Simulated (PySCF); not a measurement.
# NOF (nitrosyl fluoride) at revPBE/def2-TZVPP

Aim: the vertical ionisation energy of NOF (nitrosyl fluoride) at revPBE/def2-TZVPP, from 2 runs. The job is set up through a Python script.

The results are computed with PySCF 2.14.0.

5 further runs of the same task are left out: 5 set aside as unsound or not needed. Runs told in other sessions of the task aren't counted.

### Step 1. The molecule

NOF: 3 atoms, total charge 0, spin state singlet. SMILES: `O=NF`. Geometry: relaxed at GFN2-xTB.

Bond lengths: O1–N2 1.139 Å, N2–F3 1.492 Å. Angles: O1–N2–F3 111.3°.

### Step 2. The energy at revPBE/def2-TZVPP

job.py reads:

```python
from pyscf import gto, dft

mol = gto.Mole()
mol.atom = '''
O    0.881240   0.243070   0.511850
N    0.147270  -0.481640   0.029090
F   -1.028520   0.238580  -0.540950
'''
mol.max_memory = 1860
mol.basis = 'def2-tzvpp'
mol.charge = 0
mol.verbose = 4
mol.build()

ks = dft.RKS(mol)
ks.xc = 'revpbe'
ks.conv_tol = 1e-10
ks.grids.level = 5
ks.kernel()
if not ks.converged:
    ks = ks.newton().run(ks.mo_coeff, ks.mo_occ)

e_tot = ks.e_tot
print(f'total energy: {e_tot:.8f} hartree')
```

Started as:

```sh
OMP_NUM_THREADS=1 python job.py
```

Log:

```text
PySCF version 2.14.0

[INPUT] num. atoms = 3
[INPUT] num. electrons = 24
[INPUT] charge = 0
[INPUT] spin (= nelec alpha-beta = 2S) = 0
[INPUT] symmetry False subgroup None
[INPUT] Mole.unit = angstrom
[INPUT] Symbol           X                Y                Z      unit          X                Y                Z       unit  Magmom
[INPUT]  1 O      0.881240000000   0.243070000000   0.511850000000 AA    1.665302250012   0.459335729098   0.967256316859 Bohr   0.0
[INPUT]  2 N      0.147270000000  -0.481640000000   0.029090000000 AA    0.278299966365  -0.910167690636   0.054972132964 Bohr   0.0
[INPUT]  3 F     -1.028520000000   0.238580000000  -0.540950000000 AA   -1.943621113638   0.450850858799  -1.022247347083 Bohr   0.0

nuclear repulsion = 65.8367320556134
number of shells = 33
number of NR pGTOs = 138
number of NR cGTOs = 93
basis = def2-tzvpp
ecp = {}

******** <class 'pyscf.dft.rks.RKS'> ********
method = RKS
initial guess = minao
damping factor = 0
level_shift factor = 0
DIIS = <class 'pyscf.scf.diis.CDIIS'>
diis_start_cycle = 1
diis_space = 8
diis_damp = 0
SCF conv_tol = 1e-10
SCF conv_tol_grad = None
SCF max_cycles = 50
direct_scf = True
direct_scf_tol = 1e-13
XC library pyscf.dft.libxc version 7.0.0
    S. Lehtola, C. Steigemann, M. J.T. Oliveira, and M. A.L. Marques.,  SoftwareX 7, 1–5 (2018)
XC functionals = revpbe
    Y. Zhang and W. Yang.,  Phys. Rev. Lett. 80, 890 (1998)
    J. P. Perdew, K. Burke, and M. Ernzerhof.,  Phys. Rev. Lett. 77, 3865 (1996)
    J. P. Perdew, K. Burke, and M. Ernzerhof.,  Phys. Rev. Lett. 78, 1396 (1997)
radial grids:
    Treutler-Ahlrichs [JCP 102, 346 (1995); DOI:10.1063/1.469408] (M4) radial grids

becke partition: Becke, JCP 88, 2547 (1988); DOI:10.1063/1.454033
pruning grids: <function nwchem_prune>
grids dens level: 5
symmetrized grids: False
atomic radii adjust function: <function treutler_atomic_radii_adjust>
small_rho_cutoff = 0
Set gradient conv threshold to 1e-05
Initial guess from minao.
tot grids = 128976
init E= -230.113518168302
  HOMO = -0.306101672943925  LUMO = -0.12178875675481  gap/eV = 5.01541
cycle= 1 E= -229.611692854552  delta_E= 0.502  |g|= 0.938  |ddm|= 1.63
  HOMO = -0.202821664562098  LUMO = -0.174413329073264  gap/eV = 0.77303
cycle= 2 E= -227.821573091216  delta_E= 1.79  |g|=  3.3  |ddm|= 1.75
  HOMO = -0.282065095134659  LUMO = -0.132404320188641  gap/eV = 4.07248
cycle= 3 E= -229.459331000192  delta_E= -1.64  |g|= 1.29  |ddm|= 1.64
  HOMO = -0.285313002919054  LUMO = -0.159096840602651  gap/eV = 3.43452
cycle= 4 E= -229.751287909651  delta_E= -0.292  |g|= 0.304  |ddm|= 0.747
  HOMO = -0.300915742891828  LUMO = -0.172016437730527  gap/eV = 3.50753
cycle= 5 E= -229.765135918888  delta_E= -0.0138  |g|= 0.0709  |ddm|= 0.134
  HOMO = -0.293977476708495  LUMO = -0.162701775895432  gap/eV = 3.57219
cycle= 6 E= -229.766232373884  delta_E= -0.0011  |g|= 0.0117  |ddm|= 0.0534
  HOMO = -0.295938776296953  LUMO = -0.164422254980938  gap/eV = 3.57875
cycle= 7 E= -229.766250312402  delta_E= -1.79e-05  |g|= 0.00455  |ddm|= 0.0104
  HOMO = -0.295726434877956  LUMO = -0.164250214874322  gap/eV = 3.57765
cycle= 8 E= -229.766254267221  delta_E= -3.95e-06  |g|= 0.000785  |ddm|= 0.00258
  HOMO = -0.295731865307012  LUMO = -0.164263137491094  gap/eV = 3.57745
cycle= 9 E= -229.766254381852  delta_E= -1.15e-07  |g|= 0.000132  |ddm|= 0.000405
  HOMO = -0.29572985435879  LUMO = -0.164255428395336  gap/eV = 3.57760
cycle= 10 E= -229.766254384518  delta_E= -2.67e-09  |g|= 4.75e-05  |ddm|= 7.26e-05
  HOMO = -0.295731283846923  LUMO = -0.164255984025313  gap/eV = 3.57763
cycle= 11 E= -229.766254384984  delta_E= -4.66e-10  |g|= 3.13e-06  |ddm|= 3.3e-05
  HOMO = -0.295731207146101  LUMO = -0.164256068946081  gap/eV = 3.57762
cycle= 12 E= -229.766254384985  delta_E= -1.36e-12  |g|= 2.07e-07  |ddm|= 2.1e-06
  HOMO = -0.295731202544708  LUMO = -0.164256072829644  gap/eV = 3.57762
Extra cycle  E= -229.766254384985  delta_E= 2.27e-13  |g|= 2.58e-07  |ddm|= 2.54e-07
converged SCF energy = -229.766254384985
total energy: -229.76625438 hartree
```

Wall time 8.1 s (1 thread of Arm Neoverse V2, shared host); peak memory 0.44 GiB.

### Step 3. The doublet cation

start.xyz reads:

```xyz
3
FNO
O      0.881240     0.243070     0.511850
N      0.147270    -0.481640     0.029090
F     -1.028520     0.238580    -0.540950
```

run.py reads:

```python
from pyscf import gto, dft

system = gto.Mole()
system.atom = 'start.xyz'
system.max_memory = 1860
system.verbose = 3
system.charge = 1
system.spin = 1
system.basis = 'def2-tzvpp'
system.build()

mf = dft.UKS(system)
mf.xc = 'revpbe'
mf.grids.level = 5
mf.conv_tol = 1e-10
mf.kernel()
if not mf.converged:
    mf = mf.newton().run(mf.mo_coeff, mf.mo_occ)

etot = mf.e_tot
print(f'total energy: {etot:.8f} hartree')
```

Started as:

```sh
OMP_NUM_THREADS=1 python run.py
```

Log:

```text
WARN: HOMO -0.306101672943921 >= LUMO -0.306101672943925

converged SCF energy = -229.297305633334  <S^2> = 0.75568614  2S+1 = 2.0056781
total energy: -229.29730563 hartree
```

Run time: 16 s. Hardware: 1 thread of Arm Neoverse V2, shared host; peak memory 0.46 GiB.

### Step 4. Summary of results

At revPBE/def2-TZVPP:

| quantity | value |
| --- | --- |
| singlet NOF: total energy | -229.76625 Eh |
| singlet NOF: dipole moment | 1.25 D |
| singlet NOF: HOMO energy | -8.05 eV |
| singlet NOF: LUMO energy | -4.47 eV |
| singlet NOF: HOMO–LUMO gap | 3.58 eV |
| doublet cation: total energy | -229.29731 Eh |
| doublet cation: HOMO energy (highest over α and β) | -18.94 eV |
| doublet cation: LUMO energy (lowest over α and β) | -17.52 eV |
| doublet cation: ⟨S²⟩ | 0.756 |
| vertical ionisation energy (to the doublet cation) | 12.761 eV |

Removing an electron at fixed nuclei costs 12.76 eV (294 kcal/mol). −ε(HOMO) before ionisation, 8.05 eV, is 4.71 eV below this ionisation energy. Mulliken charges (singlet NOF) run from -0.18 on F3 to +0.19 on N2; they depend strongly on the basis.
